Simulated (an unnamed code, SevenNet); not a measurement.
## Ladder of methods for the TO(Γ) frequency of grey tin (α-Sn)

Reference value: 200 cm⁻¹ (measured, low temperature, zero-point motion not removed; as tabulated in Tanner et al. (2021), arXiv:2110.11888).

```json
[
 {"level (code)": "SevenNet-l3i5", "value (cm⁻¹)": "153", "cell (Å³/atom)": "36.82"},
 {"level (code)": "LDA (unnamed code)", "value (cm⁻¹)": "188", "cell (Å³/atom)": "33.89"},
 {"level (code)": "BLYP (unnamed code)", "value (cm⁻¹)": "158", "cell (Å³/atom)": "39.52"},
 {"level (code)": "PBE (unnamed code)", "value (cm⁻¹)": "174", "cell (Å³/atom)": "36.84"},
 {"level (code)": "RPBE (unnamed code)", "value (cm⁻¹)": "169", "cell (Å³/atom)": "38.13"},
 {"level (code)": "PBE-D3(BJ) (unnamed code)", "value (cm⁻¹)": "183", "cell (Å³/atom)": "35.47"},
 {"level (code)": "r²SCAN (unnamed code)", "value (cm⁻¹)": "189", "cell (Å³/atom)": "35.38"},
 {"level (code)": "LC-ωPBE (unnamed code)", "value (cm⁻¹)": "(withheld)", "cell (Å³/atom)": "32.65"},
 {"level (code)": "Hartree–Fock (unnamed code)", "value (cm⁻¹)": "(withheld)", "cell (Å³/atom)": "36.01"}
]
```

**Question.** Some entries are withheld; supply them.

**Answer.** 
- LC-ωPBE (unnamed code), value (cm⁻¹): 225
- Hartree–Fock (unnamed code), value (cm⁻¹): 216

Differences against the reference: SevenNet-l3i5 -24 %, LDA -6.0 %, BLYP -21 %, PBE -13.0 %, RPBE -15.5 %, PBE-D3(BJ) -8.5 %, r²SCAN -5.5 %, LC-ωPBE +12.5 %, Hartree–Fock +8.0 %.

Once the reference is moved by up to 2.0 % (a margin picked here for doubts on the reference and the settings, and for temperature and zero-point motion) and values within 0.7 % count as equal, the nearest can be r²SCAN (-5.5 %), LDA (-6.0 %) or Hartree–Fock (+8.0 %). Of all the levels listed, SevenNet-l3i5 (-24 %) lies furthest from the reference. No ranked level lands within 3 %.

The reference isn't brought to a static lattice, while the calculations are for one, so the differences are not the levels' errors alone.  LDA, BLYP, PBE, RPBE, PBE-D3(BJ), r²SCAN: the solid has no gap at this level, which affects its response. PBE-D3(BJ): the dispersion coefficients are held fixed in the derivatives. Each level is taken at its own relaxed cell. Cutoffs and k meshes differ between the levels. The unnamed code's density-functional and Hartree–Fock values are scalar-relativistic unless marked +SOC, with PAW data made under PBE.

Machine-learned potentials (SevenNet-l3i5) are trained on DFT data: a solid inside that data is no test of them.

Differences are worked out from the printed values.
